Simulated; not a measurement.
## PtS (P4₂/mmc, No. 131)

Method: dielectric-dependent PBEsol hybrid (PAW).

Numerical settings: plane-wave cutoff 460 eV, 8×8×4 k mesh (along the axes of the cell as run), Fermi–Dirac smearing 0.01 eV, scalar-relativistic PAW data made under PBE.

Cell (measured lattice):

```xyz
4
Lattice="3.4700 0.0000 0.0000 0.0000 3.4700 0.0000 0.0000 0.0000 6.1000" Properties=species:S:1:pos:R:3 pbc="T T T"
Pt     0.0000     1.7350     0.0000
Pt     1.7350     0.0000     3.0500
S      0.0000     0.0000     1.5250
S      0.0000     0.0000     4.5750
```

```json
{
  "band_gap": "0.97 eV (on the SCF k mesh)",
  "Γ–Γ gap": "5.44 eV"
}
```

Measured, for comparison: band gap 0.8 eV (room temperature, not corrected to a static lattice; as tabulated in Setten et al. (2017), arXiv:1709.07349).

Note: cell and atoms aren't relaxed at this level (pressure -1.2 GPa).

Spin–orbit coupling is not included.

Computed values are for the static lattice.

It cost roughly 7 core-minutes of CPU time.
